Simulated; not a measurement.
# AlPNH (triplet): inputs that go wrong

3 inputs are run for AlPNH (triplet) as typed; the log has to tell whether the result can be used and what must change.

The runs use an electronic-structure code, Gaussian basis; the settings change from run to run.

32 further runs of the same task are left out: 6 for a known fault of the program, 15 that didn't finish, 11 set aside as unsound or not needed.

## (1) The geometry

The geometry is a PBE0/def2-TZVP stationary point (not a proven minimum).

4 atoms, charge 0, spin multiplicity 3.

Atoms are counted from 1 here; the program's logs count them from 0.

Bond lengths: Al1–N2 1.771 Å, Al1–H4 1.594 Å, N2–P3 1.530 Å. Angles: N2–Al1–H4 118.3°, Al1–N2–P3 172.0°.

## (2) Try 1

in.yaml

```yaml
crystal:
  periodic: [false, false, false]
  atoms:
    - {symbol: Al, position_ang: [0.000000, -0.112704, 1.722124]}
    - {symbol: N, position_ang: [0.000000, 0.075179, -0.038622]}
    - {symbol: P, position_ang: [0.000000, 0.025048, -1.568052]}
    - {symbol: H, position_ang: [0.000000, 1.202529, 2.623060]}
basis:
  gaussian: {orbitals: cc-pVDZ, point_charges: [{charge: 0.50, position_ang: [3.110, 0.731, -0.455]}]}
magnetization: {spin_polarized: false, initial_magnetization: 2}
correlation: {method: sc_nevpt2, electrons: valence}
output: {forces: true}
```

The run is started by

```bash
> dft run in.yaml --threads 1 --pin off --events-out ev --progress --plain --max-ram 2393MiB
```

Log:

```text
Error: this correlation method needs an active space: name one as the reference
```

It took 0.04 s on 1 thread of Intel Xeon at 2.50GHz, shared host.

What is wrong: The run was refused. This method needs an active space and has none. Cure: add an active_space block.

## (3) Try 2

in.yaml

```yaml
crystal:
  periodic: [false, false, false]
  atoms:
    - {symbol: Al, position_ang: [0.000000, -0.112704, 1.722124]}
    - {symbol: N, position_ang: [0.000000, 0.075179, -0.038622]}
    - {symbol: P, position_ang: [0.000000, 0.025048, -1.568052]}
    - {symbol: H, position_ang: [0.000000, 1.202529, 2.623060]}
basis:
  gaussian: {orbitals: 6-31G}
magnetization: {spin_polarized: true, initial_magnetization: 10}
correlation: {method: ccsd, electrons: all}
scf: {lower_state_search: off}
```

Launched as before.

Log (excerpt; [...] marks lines left out):

```text
Functional definition: HF
  name "HF"
  cite "Fock, Z. Phys. 61, 126 (1930) doi:10.1007/BF01340294"
  parent pbe
[...]
442 factors; integrals over basis functions are off by at most 1.5e-4 eV
[...]
a density is far from that of the atoms, so the factors are made again for it
501 factors; integrals over basis functions are off by at most 3.5e-5 eV
[...]
mean field -17326.09801452 eV, -636.7223579825 hartree, gradient 6.9e-6 eV, S^2 30.009525; 1 other end points of the search recorded, 0 dependent functions left out
reference -17326.09801452 eV, -636.7223579825 hartree; 23, 13 occupied and 14, 24 virtual orbitals, 501 factors
second order -1.90870674 eV of doubles, -0.00000000 eV of singles
cycle   1  -2.16278914 eV  change   -2.5e-1 eV  update   4.6e-2
[...]
cycle   9  -2.30843080 eV  change    8.6e-6 eV  update   3.1e-5
Total energy: -17328.40644532 eV, -636.8071912499 hartree
Checks for a lower state left out: stability, starts, cluster_reference, orbital_swaps, neighbouring_geometries, increment
```

Run time: 6.5 s. Hardware: 1 thread of Intel Xeon at 2.50GHz, shared host.

Diagnosis: The run converged, which proves nothing about the input. Far too many unpaired electrons are asked for. Its energy belongs to the state of multiplicity 11, not to the triplet that was meant. Cure: set initial_magnetization to that of the wanted state.

## (4) Try 3

in.yaml

```yaml
crystal:
  periodic: [false, false, false]
  atoms:
    - {symbol: Al, position_ang: [0.000000, -0.112704, 1.722124]}
    - {symbol: N, position_ang: [0.000000, 0.075179, -0.038622]}
    - {symbol: P, position_ang: [0.000000, 0.025048, -1.568052]}
    - {symbol: H, position_ang: [0.000000, 1.202529, 2.623060]}
basis:
  gaussian: {orbitals: aug-cc-pVDZ}
magnetization: {spin_polarized: false, initial_magnetization: 2}
correlation: {active_space: {window: {electrons: 4, orbitals: 4}, states: [{multiplicity: 3, weights: [1, 1, 1, 1, 1, 1, 1, 1, 1, 1, 1, 1, 1, 1, 1, 1, 1, 1, 1, 1, 1, 1, 1, 1, 1, 1, 1, 1, 1, 1]}]}}
```

Same command.

Log:

```text
Functional definition: HF
  name "HF"
  cite "Fock, Z. Phys. 61, 126 (1930) doi:10.1007/BF01340294"
  parent pbe
  exchange = exact_x
  correlation = 0
1473 factors; integrals over basis functions are off by at most 2.1e-7 eV
mean field evaluation 1: about -17346.5083 eV, gradient 3.9e1 eV
mean field evaluation 2: about -17346.5098 eV, gradient 3.9e1 eV
mean field evaluation 4: about -17351.0888 eV, gradient 5.0e0 eV
mean field evaluation 8: about -17351.3676 eV, gradient 2.4e-1 eV
mean field evaluation 16: about -17351.0941 eV, gradient 1.8e-2 eV
mean field evaluation 32: about -17351.1792 eV, gradient 2.7e0 eV
mean field -17351.36898286 eV, -637.6510489399 hartree, gradient 2.1e-6 eV, S^2 2.000000; 7 other end points of the search recorded, 0 dependent functions left out
reference -17351.36898286 eV, -637.6510489399 hartree; 19, 17 occupied and 67, 69 virtual orbitals, 1473 factors
Error: 30 states are sought, and the space of determinants holds 15 states of this symmetry and spin
```

Run time: 31 s. Hardware: 1 thread of Intel Xeon at 2.50GHz, shared host.

**Diagnosis.** The run stopped with an error. The list of states asked for (weights, spin or count) can't be met. Fix: mend what the message names.

## (5) How the runs ended

```
try                    level                ended                                                               cause    time
  1      'sc_nevpt2'/cc-pVDZ              refused                      this method needs an active space and has none  0.04 s
  2        CCSD on UHF/6-31G            converged                       far too many unpaired electrons are asked for   6.5 s
  3  CASSCF(4,4)/aug-cc-pVDZ  stopped by an error  the list of states asked for (weights, spin or count) can't be met    31 s
```

1 refused, 1 converged, 1 stopped by an error. The input that converges on a wrong geometry or spin is the dangerous one: no error points at it, so geometry and ⟨S²⟩ have to be checked.
